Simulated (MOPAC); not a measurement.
Input for MOPAC: AM1 on CH5N (SMILES CN).

```
AM1 1SCF PRECISE CHARGE=0 THREADS=1
CH5N

C      0.47781076 1     0.06920795 1     3.80522916 1
N     -0.90559120 1    -0.33814069 1     3.56260675 1
H      0.64764441 1     1.04815618 1     3.35455613 1
H      1.15043878 1    -0.63287892 1     3.31035496 1
H      0.76661628 1     0.12775940 1     4.86320861 1
H     -1.55356649 1     0.30710517 1     3.99773910 1
H     -1.08717260 1    -1.25281805 1     3.95748748 1
```

Program output:

```
*******************************************************************************
 **                                                                           **
 **                              MOPAC v23.2.5                                **
 **                                                                           **
 *******************************************************************************
 ** MOPAC's Digital Object Identifier: https://doi.org/10.5281/zenodo.6511958 **
 **                                                                           **
 ** Please cite the open-source release paper for use of this MOPAC version:  **
 ** J. E. Moussa and J. J. P. Stewart (2026)                                  **
 ** MOPAC: An open-source semiempirical molecular orbital program             **
 ** J. Open Source Softw., 11(119), 8025, https://doi.org/10.21105/joss.08025 **
 *******************************************************************************

                              AM1 CALCULATION RESULTS

 *******************************************************************************
 *  AM1        - The AM1 Hamiltonian to be used
 *
 *
 *
 *                 CHARGE ON SYSTEM = 0
 *
 *
 *
 *  PRECISE    - TIGHTER CRITERIA TO BE USED
 *  1SCF       - DO 1 SCF AND THEN STOP
 *  THREADS=1  - MULTI-THREADING NOT USED
 *  T=         - A TIME OF 172800.0 SECONDS REQUESTED
 *  DUMP=N     - RESTART FILE WRITTEN EVERY 7200.0 SECONDS REQUESTED
 *******************************************************************************
AM1 1SCF PRECISE CHARGE=0 THREADS=1
 CH5N

   ATOM   CHEMICAL          X               Y               Z
  NUMBER   SYMBOL      (ANGSTROMS)     (ANGSTROMS)     (ANGSTROMS)

     1       C          0.47781076  *   0.06920795  *   3.80522916  *
     2       N         -0.90559120  *  -0.33814069  *   3.56260675  *
     3       H          0.64764441  *   1.04815618  *   3.35455613  *
     4       H          1.15043878  *  -0.63287892  *   3.31035496  *
     5       H          0.76661628  *   0.12775940  *   4.86320861  *
     6       H         -1.55356649  *   0.30710517  *   3.99773910  *
     7       H         -1.08717260  *  -1.25281805  *   3.95748748  *



          CARTESIAN COORDINATES

    NO.       ATOM           X           Y           Z

     1         C          0.4778      0.0692      3.8052
     2         N         -0.9056     -0.3381      3.5626
     3         H          0.6476      1.0482      3.3546
     4         H          1.1504     -0.6329      3.3104
     5         H          0.7666      0.1278      4.8632
     6         H         -1.5536      0.3071      3.9977
     7         H         -1.0872     -1.2528      3.9575

  H: (AM1): M.J.S. DEWAR ET AL, J. AM. CHEM. SOC. 107 3902-3909 (1985)
  C: (AM1): M.J.S. DEWAR ET AL, J. AM. CHEM. SOC. 107 3902-3909 (1985)
  N: (AM1): M.J.S. DEWAR ET AL, J. AM. CHEM. SOC. 107 3902-3909 (1985)

           Empirical Formula: C H5 N  =     7 atoms



      MOLECULAR POINT GROUP   :   Cs


      RHF CALCULATION, NO. OF DOUBLY OCCUPIED LEVELS = 7


 -------------------------------------------------------------------------------
 AM1 1SCF PRECISE CHARGE=0 THREADS=1
 CH5N



     1SCF WAS SPECIFIED, SO BFGS WAS NOT USED
     SCF FIELD WAS ACHIEVED


                              AM1 CALCULATION
                                                       MOPAC v23.2.5 Linux




          FINAL HEAT OF FORMATION =         -5.63713 KCAL/MOL =     -23.58575 KJ/MOL


          COSMO AREA              =         70.76 SQUARE ANGSTROMS
          COSMO VOLUME            =         51.11 CUBIC ANGSTROMS

          IONIZATION POTENTIAL    =          9.898970 EV
          HOMO LUMO ENERGIES (EV) =         -9.899  3.728
          NO. OF FILLED LEVELS    =          7
          MOLECULAR WEIGHT        =         31.0572         POINT GROUP:  Cs

          MOLECULAR DIMENSIONS (Angstroms)

            Atom       Atom       Distance
            H     6    H     4     2.94410
            H     7    H     3     2.76924
            N     2    H     5     1.71836


          SCF CALCULATIONS        =          1





   ATOM   CHEMICAL          X               Y               Z
  NUMBER   SYMBOL      (ANGSTROMS)     (ANGSTROMS)     (ANGSTROMS)

     1       C          0.47781076  *   0.06920795  *   3.80522916  *
     2       N         -0.90559120  *  -0.33814069  *   3.56260675  *
     3       H          0.64764441  *   1.04815618  *   3.35455613  *
     4       H          1.15043878  *  -0.63287892  *   3.31035496  *
     5       H          0.76661628  *   0.12775940  *   4.86320861  *
     6       H         -1.55356649  *   0.30710517  *   3.99773910  *
     7       H         -1.08717260  *  -1.25281805  *   3.95748748  *

                             CARTESIAN COORDINATES

   1    C        0.477810760     0.069207950     3.805229160
   2    N       -0.905591200    -0.338140690     3.562606750
   3    H        0.647644410     1.048156180     3.354556130
   4    H        1.150438780    -0.632878920     3.310354960
   5    H        0.766616280     0.127759400     4.863208610
   6    H       -1.553566490     0.307105170     3.997739100
   7    H       -1.087172600    -1.252818050     3.957487480


           Empirical Formula: C H5 N  =     7 atoms



      MOLECULAR POINT GROUP   :   Cs


                  EIGENVALUES
 -35.07169 -25.72025 -16.83801 -15.52583 -14.06520 -12.59807  -9.89897   3.72826
   4.32327   4.34103   5.00646   6.06249   6.11239


              NET ATOMIC CHARGES AND DIPOLE CONTRIBUTIONS

  ATOM NO.   TYPE          CHARGE      No. of ELECS.   s-Pop       p-Pop
    1          C          -0.133854        4.1339     1.21986     2.91399
    2          N          -0.337908        5.3379     1.60353     3.73437
    3          H           0.081085        0.9189     0.91891
    4          H           0.081098        0.9189     0.91890
    5          H           0.037742        0.9623     0.96226
    6          H           0.135919        0.8641     0.86408
    7          H           0.135917        0.8641     0.86408
 DIPOLE           X         Y         Z       TOTAL
 POINT-CHG.     0.278     0.072     0.442     0.527
 HYBRID         0.014    -0.025     1.119     1.120
 SUM            0.292     0.047     1.562     1.590


          ATOMIC ORBITAL ELECTRON POPULATIONS

     Atom    s        px        py        pz
    1  C   1.21986   0.90446   1.02194   0.98759
    2  N   1.60353   1.04011   1.07025   1.62401
    3  H   0.91891
    4  H   0.91890
    5  H   0.96226
    6  H   0.86408
    7  H   0.86408

 **********************
 *                    *
 * JOB ENDED NORMALLY *
 *                    *
 **********************




 == MOPAC DONE ==
```

The run finished.

Cost: about 0.03 core-seconds (a rough figure).
